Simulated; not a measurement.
In HSE06 (plane waves, PAW), Sb₂Pt in the cubic phase (Pa-3; Pt on 4a, Sb on 8c) relaxes to a = 6.464 Å. Pt has 6 nearest neighbours from 2.68 Å (octahedral); Sb has 4 nearest neighbours from 2.68 Å (tetrahedral).

The Kohn–Sham gap is 0.11 eV (indirect). The valence maximum lies on the Γ–X line, 46 % of the way from Γ and the conduction minimum at Γ. Gap from HSE06 with spin–orbit coupling: 0.16 eV (at the special points and the edges found without it).

The bulk modulus is 125 GPa. Bader charges are Pt -0.93, Sb +0.47 e.

Measured, for comparison: gap (eV) 0.11 [0 K or low temperature; as given in Y. Saeed, N. Singh, D. Parker et al., Journal of Applied Physics (2013), arXiv:1402.4256] against 0.11 (0.16 with spin–orbit coupling); a (Å) 6.440 [temperature not stated; as given in Y. Saeed, N. Singh, D. Parker et al., Journal of Applied Physics (2013), arXiv:1402.4256] against 6.464. The calculation is for a static lattice.

The cell was relaxed with HSE06 under the symmetry of its start. No spin polarisation was allowed. The hybrid was solved on a coarse mesh, the path and, where they were found, the r²SCAN edge points; its band edges are the extreme levels among these. Scalar-relativistic: spin–orbit coupling is off unless named, which matters more the heavier the elements.

Potentials: the later of the program's two PAW sets.
